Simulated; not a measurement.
Ge:
```xyz
2
Lattice="0.0000 2.8108 2.8108 2.8108 0.0000 2.8108 2.8108 2.8108 0.0000" Properties=species:S:1:pos:R:3 pbc="T T T"
Ge     2.8108     2.8108     2.8108
Ge     4.2162     4.2162     4.2162
```

Relaxed with LDA. Special points in fractions of this cell's reciprocal vectors: Γ (0.000, 0.000, 0.000); X (0.500, 0.000, 0.500); U (0.625, 0.250, 0.625); K (0.375, 0.375, 0.750); L (0.500, 0.500, 0.500); W (0.500, 0.250, 0.750).

**Question.** List the band energies nearest the Fermi level at these points for LDA in a plane-wave PAW code.

**Answer.** In eV from the Fermi level; about four levels below and three above (degenerate sets whole), none deeper than 8.9 eV; points with the same levels are listed once.

| k | below | above |
|---|---|---|
| Γ | -0.03 -0.02 -0.02 -0.02 | 2.52 2.52 2.52 |
| X | -3.16 -3.16 | 0.62 0.62 9.54 9.54 |
| U | -8.43 -4.47 -2.71 | 1.04 4.03 7.19 |
| L | -7.75 -1.45 -1.45 | 0.09 3.71 3.71 |
| W | -4.03 -4.03 | 4.30 4.30 4.64 4.64 |

Space group Fd-3m (diamond). Symmetry was held in the LDA relaxation. The measured gap is 0.79 eV (static lattice; measured zero-point renormalisation of 52 meV added back; as given in Anna Miglio, Véronique Brousseau-Couture, Emile Godbout et al., npj Computational Materials (2020), arXiv:2011.12765), which this level misses. The Fermi level of a semimetal is unsure by some 0.05 eV on such meshes. Scalar-relativistic: spin–orbit coupling is off unless named, which matters more the heavier the elements.

Potentials: the earlier of the program's two PAW sets. The files were generated under PBE; for other functionals the program regenerates the frozen cores, and for LDA and PBEsol the local potential too.
